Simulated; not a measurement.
Q: Rb (bcc (W type), Im-3m) is relaxed with the unnamed program at the PBEsol level (PAW). What lattice parameters of the conventional cell result?

A: a = 5.573 Å.

Measured, for comparison: a (Å) 5.576 [static lattice; 0 K; as given in Gábor I. Csonka, John P. Perdew, Adrienn Ruzsinszky et al., Physical Review B (2009), arXiv:0903.4037] against 5.573. The calculation is for a static lattice.

The cell was relaxed with PBEsol under the symmetry of its start.

Potentials: the earlier of the program's two PAW sets. The files were generated under PBE; for other functionals the program regenerates the frozen cores, and for LDA and PBEsol the local potential too.
